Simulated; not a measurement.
# B₂H₂ (triplet): correlated methods under varied settings at distance B1–B2 = 1.585 Å, part 2 of 2

Gaussian basis; the settings change from run to run.

**9. CISD/6-31G**

in.yaml reads:

```yaml
crystal:
  periodic: [false, false, false]
  atoms:
    - {symbol: B, position_ang: [0.000000, 0.000000, 0.675628]}
    - {symbol: B, position_ang: [0.000000, 0.000000, -0.909454]}
    - {symbol: H, position_ang: [0.000000, 1.047868, 1.253990]}
    - {symbol: H, position_ang: [0.000000, -1.047868, 1.253990]}
basis:
  gaussian: {orbitals: 6-31G, fitting: {mean_field: def2-universal-jkfit}}
magnetization: {spin_polarized: false, initial_magnetization: 2}
correlation: {active_space: {ras: {orbitals: [3, 2, 15], electrons: 8, max_holes: 2, max_particles: 2}, fixed_orbitals: true}}
```

The run is started by

```console
dft run in.yaml --threads 1 --pin off --events-out ev --progress --plain --max-ram 2393MiB
```

The log of the run:

```text
Functional definition: HF
  name "HF"
  cite "Fock, Z. Phys. 61, 126 (1930) doi:10.1007/BF01340294"
  parent pbe
  exchange = exact_x
  correlation = 0
186 factors; integrals over basis functions are off by at most 4.9e-2 eV
mean field evaluation 1: about -1369.0578 eV, gradient 1.1e1 eV
mean field evaluation 2: about -1370.1962 eV, gradient 4.6e0 eV
mean field evaluation 4: about -1370.6033 eV, gradient 1.3e0 eV
mean field evaluation 8: about -1370.6593 eV, gradient 7.5e-7 eV
mean field -1370.65928187 eV, -50.3707995423 hartree, gradient 7.5e-7 eV, S^2 2.000000; 2 other end points of the search recorded, 0 dependent functions left out
reference -1370.65928187 eV, -50.3707995423 hartree; 7, 5 occupied and 15, 17 virtual orbitals, 186 factors
state -1373.27381419 eV, -50.4668818331 hartree
Total energy: -1373.27381419 eV, -50.4668818331 hartree
```

Run time: 0.6 s. Hardware: 1 thread of Arm Neoverse V1, shared host.

From the report: 5,142 determinants.

**10. BCCD(T) on UHF/6-31G**

in.yaml reads:

```yaml
crystal:
  periodic: [false, false, false]
  atoms:
    - {symbol: B, position_ang: [0.000000, 0.000000, 0.675628]}
    - {symbol: B, position_ang: [0.000000, 0.000000, -0.909454]}
    - {symbol: H, position_ang: [0.000000, 1.047868, 1.253990]}
    - {symbol: H, position_ang: [0.000000, -1.047868, 1.253990]}
basis:
  gaussian: {orbitals: 6-31G}
magnetization: {spin_polarized: true, initial_magnetization: 2}
correlation: {method: bccd_t, electrons: valence, diis_vectors: 1}
output: {forces: true}
```

The command is unchanged.

The log of the run:

```text
Functional definition: HF
  name "HF"
  cite "Fock, Z. Phys. 61, 126 (1930) doi:10.1007/BF01340294"
  parent pbe
  exchange = exact_x
  correlation = 0
316 factors; integrals over basis functions are off by at most 2.6e-4 eV
mean field evaluation 1: about -1369.0145 eV, gradient 1.0e1 eV
mean field evaluation 2: about -1369.0167 eV, gradient 1.0e1 eV
mean field evaluation 4: about -1370.4147 eV, gradient 2.1e0 eV
mean field evaluation 8: about -1370.6743 eV, gradient 2.0e-1 eV
mean field evaluation 16: about -1370.5578 eV, gradient 1.4e0 eV
mean field evaluation 32: about -1369.1934 eV, gradient 2.8e-2 eV
mean field evaluation 64: about -1367.6678 eV, gradient 4.0e-1 eV
mean field -1370.67574414 eV, -50.3714045198 hartree, gradient 6.6e-6 eV, S^2 2.002683; 4 other end points of the search recorded, 0 dependent functions left out
determinant -1370.67574414 eV, -50.3714045198 hartree, with singles and doubles -1373.38687837 eV, -50.4710368650 hartree
determinant -1369.19337214 eV, -50.3169283535 hartree, with singles and doubles -1371.55578863 eV, -50.4037455582 hartree
determinant -1367.67296777 eV, -50.2610545236 hartree, with singles and doubles -1370.36450733 eV, -50.3599667779 hartree
2 core orbitals not correlated: weight in the atoms' cores, before any rotation towards them, 1.000 or more for the frozen orbitals, at most 0.000 for the correlated occupied ones
reference -1370.67574414 eV, -50.3714045198 hartree; 5, 3 occupied and 15, 17 virtual orbitals, 316 factors
second order -2.01598270 eV of doubles, -0.00000000 eV of singles
cycle   1  -2.71138102 eV  change   -2.5e-4 eV  update   6.8e-3
cycle   2  -2.70767545 eV  change    3.7e-3 eV  update   3.2e-3
cycle   3  -2.70693206 eV  change    7.4e-4 eV  update   1.8e-3
cycle   4  -2.70769749 eV  change   -7.7e-4 eV  update   7.5e-4
cycle   5  -2.70804151 eV  change   -3.4e-4 eV  update   3.3e-4
cycle   6  -2.70834722 eV  change   -3.1e-4 eV  update   1.5e-4
cycle   7  -2.70842511 eV  change   -7.8e-5 eV  update   6.8e-5
cycle   8  -2.70847188 eV  change   -4.7e-5 eV  update   2.7e-5
cycle   9  -2.70848020 eV  change   -8.3e-6 eV  update   1.4e-5
cycle  10  -2.70848925 eV  change   -9.0e-6 eV  update   7.0e-6
cycle  11  -2.70849151 eV  change   -2.3e-6 eV  update   4.0e-6
cycle  12  -2.70849357 eV  change   -2.1e-6 eV  update   2.0e-6
cycle  13  -2.70849387 eV  change   -2.9e-7 eV  update   1.1e-6
cycle  14  -2.70849430 eV  change   -4.3e-7 eV  update   5.8e-7
perturbative correction -0.07483175 eV, -0.0027500161 hartree
the calculation of the forces begins
mean field evaluation 96: about -1370.6747 eV, gradient 5.0e-2 eV
Total energy: -1373.45907019 eV, -50.4736898655 hartree
Atom 0 at     0.000000     0.000000     0.675628 Å, force    -0.000000    -0.000000     0.577405 eV/Å
Atom 1 at     0.000000     0.000000    -0.909454 Å, force     0.000000    -0.000000    -0.938860 eV/Å
Atom 2 at     0.000000     1.047868     1.253990 Å, force     0.000000     0.187958     0.180728 eV/Å
Atom 3 at     0.000000    -1.047868     1.253990 Å, force     0.000000    -0.187958     0.180728 eV/Å
Dipole moment:     0.000000    -0.000000    -0.154289 e Å
```

Run time: 0.96 s. Hardware: 1 thread of Arm Neoverse V1, shared host.

From the report: ⟨S²⟩ of the determinant 2.003 (pure triplet: 2.00); correlation -2.7833 eV; largest double amplitude 0.07.

**11. The runs in one table**

Where basis and cores are those of an earlier FCI/6-31G run (-1373.4858 eV), and the state is the same kind, the miss against it is given. † marks a result that the program doubts.

```csv
level,correlated,functions,energy (eV),from FCI (meV),time
CCSD(T) on ROHF/6-31G*,outside noble gas,34,-1374.9633,,1.7 s
MP2 on UHF/cc-pVDZ,all,38,-1374.5633,,0.18 s
CCSD(T) on UHF/6-31++G**,outside noble gas,50,-1375.4831,,3.2 s
"NEVPT4(SD)(12,8)/6-31G †",all,22,-1373.3369,,1.7 s
CCSDT(Q) on ROHF/6-31G,valence,22,-1373.4850,0.8,3.3 s
MP2 on ROHF/6-31G (beside a point charge),valence,22,-1372.6933,,0.09 s
"CCSD(T)/def2-SVPD (beside a point charge, on r2SCAN orbitals)",valence,56,-1374.4323,,8.5 s
CISD/6-31G,outside noble gas,22,-1373.2738,212.0,0.6 s
BCCD(T) on UHF/6-31G,valence,22,-1373.4591,26.7,0.96 s
```

**12. Results**

What follows sums up all 2 parts.

| quantity | value |
| --- | --- |
| runs | 9 |
| quickest | MP2 on ROHF/6-31G (beside a point charge), 0.09 s |
| slowest | CCSD(T)/def2-SVPD (beside a point charge, on r2SCAN orbitals), 8.5 s |

What this shows: Total energies in different bases, with other cores or another treatment of relativity can't be set against each other. CCSD(T)/def2-SVPD (beside a point charge, on r2SCAN orbitals) took 95 times as long as MP2 on ROHF/6-31G (beside a point charge); the jobs differ in more than the method. Among the correlated runs with a miss given, it spans +1 to +212 meV.
